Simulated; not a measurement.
# NO+ (triplet): the correlation ladder at distance N1–O2 = 1.016 Å, 6-31G, part 2 of 2

Gaussian basis; 6-31G, core rule «outside noble gas», up to 2 orbitals frozen. The steps go on from the part before.

## (13) CASSCF and NEVPT2, 4 electrons in 4 orbitals

The input, in.yaml:

```yaml
crystal:
  periodic: [false, false, false]
  atoms:
    - {symbol: N, position_ang: [0.000000, 0.000000, 0.000000]}
    - {symbol: O, position_ang: [0.000000, 0.000000, 1.016000]}
basis:
  gaussian: {orbitals: 6-31G}
total_charge: 1
magnetization: {spin_polarized: false, initial_magnetization: 2}
correlation: {method: sc_nevpt2, electrons: outside_noble_gas, active_space: {window: {electrons: 4, orbitals: 4}}}
```

Launch:

```
$ dft run in.yaml --threads 1 --pin off --events-out ev --progress --plain --max-ram 2393MiB
```

The program printed (excerpt; [...] marks lines left out):

```text
Functional definition: HF
  name "HF"
  cite "Fock, Z. Phys. 61, 126 (1930) doi:10.1007/BF01340294"
  parent pbe
[...]
212 factors; integrals over basis functions are off by at most 1.4e-4 eV
[...]
mean field -3497.51921539 eV, -128.5314604620 hartree, gradient 2.3e-6 eV, S^2 2.000000; 7 other end points of the search recorded, 0 dependent functions left out
reference -3497.51921539 eV, -128.5314604620 hartree; 8, 6 occupied and 10, 12 virtual orbitals, 212 factors
state -3498.92942570 eV, -128.5832847348 hartree
state -3498.92942570 eV, -128.5832847348 hartree; corrected -3502.83586397 eV, -128.7268436934 hartree
Total energy: -3502.83586397 eV, -128.7268436934 hartree
```

Wall time 0.33 s (1 thread of AMD EPYC 7B13, shared host).

From the report: 10 determinants; active occupations 1.90, 1.00, 1.00, 0.10.

## (14) CASSCF and MRCISD+Q, 10 electrons in 8 orbitals

The input, in.yaml:

```yaml
crystal:
  periodic: [false, false, false]
  atoms:
    - {symbol: N, position_ang: [0.000000, 0.000000, 0.000000]}
    - {symbol: O, position_ang: [0.000000, 0.000000, 1.016000]}
basis:
  gaussian: {orbitals: 6-31G}
total_charge: 1
magnetization: {spin_polarized: false, initial_magnetization: 2}
correlation: {method: fic_mrcisd_q, electrons: outside_noble_gas, active_space: {window: {electrons: 10, orbitals: 8}, shells: [{species: "N", l: s, shell: 2}, {species: "N", l: p, shell: 2}, {species: O, l: s, shell: 2}, {species: O, l: p, shell: 2}]}}
```

Same command.

The program printed (excerpt; [...] marks lines left out):

```text
Functional definition: HF
  name "HF"
  cite "Fock, Z. Phys. 61, 126 (1930) doi:10.1007/BF01340294"
  parent pbe
[...]
336 factors; integrals over basis functions are off by at most 5.0e-8 eV
[...]
mean field -3497.51931012 eV, -128.5314639430 hartree, gradient 2.3e-6 eV, S^2 2.000000; 7 other end points of the search recorded, 0 dependent functions left out
reference -3497.51931012 eV, -128.5314639430 hartree; 8, 6 occupied and 10, 12 virtual orbitals, 336 factors
state -3501.10330674 eV, -128.6631733897 hartree
contracted CI cycle   1: correlation 0.00000000 eV, 0.0000000000 hartree, residual 1.39e1 eV
contracted CI cycle   2: correlation -2.03120597 eV, -0.0746454427 hartree, residual 2.43e0 eV
contracted CI cycle   3: correlation -2.09250814 eV, -0.0768982557 hartree, residual 4.87e-1 eV
contracted CI cycle   4: correlation -2.09525039 eV, -0.0769990317 hartree, residual 1.07e-1 eV
contracted CI cycle   5: correlation -2.09536960 eV, -0.0770034126 hartree, residual 2.13e-2 eV
contracted CI cycle   6: correlation -2.09537422 eV, -0.0770035821 hartree, residual 3.97e-3 eV
contracted CI cycle   7: correlation -2.09537438 eV, -0.0770035882 hartree, residual 6.54e-4 eV
state -3501.10330674 eV, -128.6631733897 hartree; corrected -3503.25261739 eV, -128.7421590993 hartree
Total energy: -3503.25261739 eV, -128.7421590993 hartree
Checks for a lower state left out: starts, orbital_swaps
```

It took 2.4 s on 1 thread of AMD EPYC 7B13, shared host.

From the report: 784 determinants; active occupations 1.99, 1.98, 1.97, 1.92, 1.02, 1.01, 0.09, 0.02.

## (15) CASSCF and NEVPT2, 10 electrons in 8 orbitals

The input, in.yaml:

```yaml
crystal:
  periodic: [false, false, false]
  atoms:
    - {symbol: N, position_ang: [0.000000, 0.000000, 0.000000]}
    - {symbol: O, position_ang: [0.000000, 0.000000, 1.016000]}
basis:
  gaussian: {orbitals: 6-31G}
total_charge: 1
magnetization: {spin_polarized: false, initial_magnetization: 2}
correlation: {method: sc_nevpt2, electrons: outside_noble_gas, active_space: {window: {electrons: 10, orbitals: 8}, shells: [{species: "N", l: s, shell: 2}, {species: "N", l: p, shell: 2}, {species: O, l: s, shell: 2}, {species: O, l: p, shell: 2}]}}
```

The command is unchanged.

The program printed (excerpt; [...] marks lines left out):

```text
Functional definition: HF
  name "HF"
  cite "Fock, Z. Phys. 61, 126 (1930) doi:10.1007/BF01340294"
  parent pbe
[...]
336 factors; integrals over basis functions are off by at most 5.0e-8 eV
[...]
mean field -3497.51931012 eV, -128.5314639430 hartree, gradient 2.3e-6 eV, S^2 2.000000; 7 other end points of the search recorded, 0 dependent functions left out
reference -3497.51931012 eV, -128.5314639430 hartree; 8, 6 occupied and 10, 12 virtual orbitals, 336 factors
state -3501.10330674 eV, -128.6631733897 hartree
state -3501.10330674 eV, -128.6631733897 hartree; corrected -3502.78407344 eV, -128.7249404264 hartree
Total energy: -3502.78407344 eV, -128.7249404264 hartree
Checks for a lower state left out: starts, orbital_swaps
```

It took 1.6 s on 1 thread of AMD EPYC 7B13, shared host.

From the report: 784 determinants; active occupations 1.99, 1.98, 1.97, 1.92, 1.02, 1.01, 0.09, 0.02.

## (16) Full CI

The input, in.yaml:

```yaml
crystal:
  periodic: [false, false, false]
  atoms:
    - {symbol: N, position_ang: [0.000000, 0.000000, 0.000000]}
    - {symbol: O, position_ang: [0.000000, 0.000000, 1.016000]}
basis:
  gaussian: {orbitals: 6-31G}
total_charge: 1
magnetization: {spin_polarized: false, initial_magnetization: 2}
correlation: {method: fci, electrons: outside_noble_gas}
```

The command is unchanged.

The program printed (excerpt; [...] marks lines left out):

```text
Functional definition: HF
  name "HF"
  cite "Fock, Z. Phys. 61, 126 (1930) doi:10.1007/BF01340294"
  parent pbe
[...]
336 factors; integrals over basis functions are off by at most 5.0e-8 eV
[...]
mean field -3497.51931012 eV, -128.5314639430 hartree, gradient 2.3e-6 eV, S^2 2.000000; 7 other end points of the search recorded, 0 dependent functions left out
[...]
determinant -3497.51931012 eV, -128.5314639430 hartree, with singles and doubles -3503.08941980 eV, -128.7361616983 hartree
determinant -3496.57963332 eV, -128.4969314577 hartree, with singles and doubles -3501.00465624 eV, -128.6595480506 hartree
2 core orbitals not correlated: weight in the atoms' cores, before any rotation towards them, 1.000 or more for the frozen orbitals, at most 0.000 for the correlated occupied ones
reference -3497.51931012 eV, -128.5314639430 hartree; 6, 4 occupied and 10, 12 virtual orbitals, 336 factors
state -3503.27673413 eV, -128.7430453731 hartree
Total energy: -3503.27673413 eV, -128.7430453731 hartree
```

Run time: 34 s. Hardware: 1 thread of AMD EPYC 7B13, shared host; peak memory 0.55 GiB.

From the report: 4,769,856 determinants, symmetry B2.

## (17) Full CI in the symmetry of the determinant

Changes to in.yaml since step 16:

```diff
@@ -6,3 +6,3 @@
 basis:
-  gaussian: {orbitals: 6-31G}
+  gaussian: {orbitals: 6-31G, occupation: {up: {"A1": 5, "B1": 2, "B2": 1}, down: {"A1": 4, "B1": 1, "B2": 1}}}
 total_charge: 1
```

Same command.

The program printed:

```text
Functional definition: HF
  name "HF"
  cite "Fock, Z. Phys. 61, 126 (1930) doi:10.1007/BF01340294"
  parent pbe
  exchange = exact_x
  correlation = 0
336 factors; integrals over basis functions are off by at most 5.0e-8 eV
mean field evaluation 1: about -3494.9796 eV, gradient 3.1e1 eV
mean field evaluation 2: about -3497.2715 eV, gradient 7.4e0 eV
mean field evaluation 4: about -3497.4746 eV, gradient 2.9e-2 eV
mean field evaluation 8: about -3497.5193 eV, gradient 2.4e-6 eV
mean field -3497.51931012 eV, -128.5314639430 hartree, gradient 8.1e-6 eV, S^2 2.000000; 0 other end points of the search recorded, 0 dependent functions left out
mean field evaluation 16: about -3497.8413 eV, gradient 1.1e0 eV
mean field evaluation 32: about -3496.6625 eV, gradient 1.1e-1 eV
2 core orbitals not correlated: weight in the atoms' cores, before any rotation towards them, 1.000 or more for the frozen orbitals, at most 0.000 for the correlated occupied ones
reference -3497.51931012 eV, -128.5314639430 hartree; 6, 4 occupied and 10, 12 virtual orbitals, 336 factors
state -3503.27673413 eV, -128.7430453729 hartree
Total energy: -3503.27673413 eV, -128.7430453729 hartree
```

Wall time 12 s (1 thread of AMD EPYC 7B13, shared host); peak memory 0.43 GiB.

From the report: 4,769,856 determinants, symmetry B1.

## (18) Natural occupations

Natural occupations of the FCI state about the gap (report; correlated orbitals 2 to 11): 1.968, 1.964, 1.910, 1.013, 1.009, 0.090, 0.017, 0.011, 0.009, 0.006. The count of effectively unpaired electrons, Σ n²(2 − n)², is 2.07; a single determinant of this spin has 2.

## (19) All levels against the top one

The yardstick is full CI for this spin, exact in this basis with these frozen cores. Rows without a time are mean-field rows or come out of runs for another level: lower rungs of the coupled-cluster runs, CASSCF and MRCISD of the multireference runs, or the Hartree-Fock search. The times of RCCSD(T), UCCSD(T) include forces.

Differences are taken before rounding.

| method | energy from the lowest ROHF (meV) | from FCI (meV) | time |
| --- | --- | --- | --- |
| ROHF | 0.0 | +5757.5 |  |
| UHF | -421.3 | +5336.2 |  |
| RMP2 | -5391.0 | +366.5 |  |
| UMP2 | -4945.4 | +812.1 |  |
| CISD | -5276.4 | +481.2 | 0.66 s |
| RCCSD | -5572.3 | +185.2 |  |
| UCCSD | -5601.7 | +155.8 |  |
| RCCSD(T) | -5702.4 | +55.1 | 0.91 s |
| UCCSD(T) | -5705.0 | +52.6 | 0.88 s |
| BCCD(T) | -5704.1 | +53.4 | 0.84 s |
| RCCSDT | -5723.3 | +34.2 |  |
| UCCSDT | -5725.4 | +32.1 |  |
| CISDTQ | -5742.7 | +14.8 | 4.7 s |
| RCCSDT(Q) | -5756.8 | +0.7 | 4.3 s |
| UCCSDT(Q) | -5757.3 | +0.2 | 3.9 s |
| RCCSDTQ | -5754.7 | +2.8 | 41 s |
| UCCSDTQ | -5755.5 | +2.0 | 41 s |
| CASSCF pair | -1410.2 | +4347.3 |  |
| NEVPT2 pair | -5316.6 | +440.9 | 0.33 s |
| MRCISD pair | -5362.4 | +395.1 |  |
| MRCISD+Q pair | -5603.1 | +154.4 | 0.66 s |
| CASSCF valence | -3584.1 | +2173.4 |  |
| NEVPT2 valence | -5264.9 | +492.7 | 1.6 s |
| MRCISD valence | -5679.5 | +78.1 |  |
| MRCISD+Q valence | -5733.4 | +24.1 | 2.4 s |
| FCI | -5757.5 | 0 | 34 s |

Among the levels timed on like hardware and quicker than the yardstick, those that no quicker one beats, quickest first: NEVPT2 pair (0.33 s, +440.9 meV); MRCISD+Q pair (0.66 s, +154.4 meV); BCCD(T) (0.84 s, +53.4 meV); UCCSD(T) (0.88 s, +52.6 meV); MRCISD+Q valence (2.4 s, +24.1 meV); UCCSDT(Q) (3.9 s, +0.2 meV).

## (20) Summary of results

The summary covers parts 1 to 2.

| quantity | value |
| --- | --- |
| FCI from the ROHF energy | -5.7575 eV |
| RMP2 from FCI | +366.5 meV |
| UMP2 from FCI | +812.1 meV |
| RCCSD from FCI | +185.2 meV |
| RCCSD(T) from FCI | +55.1 meV |
| UCCSD(T) from FCI | +52.6 meV |
| RCCSDT(Q) from FCI | +0.7 meV |
| UCCSDT(Q) from FCI | +0.2 meV |
| NEVPT2 pair from FCI | +440.9 meV |
| MRCISD+Q pair from FCI | +154.4 meV |
| NEVPT2 valence from FCI | +492.7 meV |
| levels within 1 kcal/mol (43 meV) | RCCSDT, UCCSDT, CISDTQ, RCCSDT(Q), UCCSDT(Q), RCCSDTQ, UCCSDTQ, MRCISD+Q valence |
| T1 diagnostic | 0.036 |
| effectively unpaired electrons | 2.07 |

In words: RCCSD(T) misses by +55.1 meV, 1.0 % of the correlation energy. One determinant dominates. Of the multireference levels listed MRCISD+Q valence comes nearest in total energy (+24.1 meV), which doesn't show that its space is the better one. These misses are within one basis, not against nature; the frozen cores of restricted and unrestricted runs differ, which can shift their rows.

Levels on UHF freeze UHF's core orbitals, full CI those of ROHF, so the U rows can settle a little off it for that reason alone.

With open shells the CI space here admits some higher excitations, so it is larger than plain CISD.

For cost: UCCSDT(Q) gets within 0.2 meV in 3.9 s, where FCI took 34 s; the quickest level in the cost chart, NEVPT2 pair, takes 0.33 s and misses by 440.9 meV.
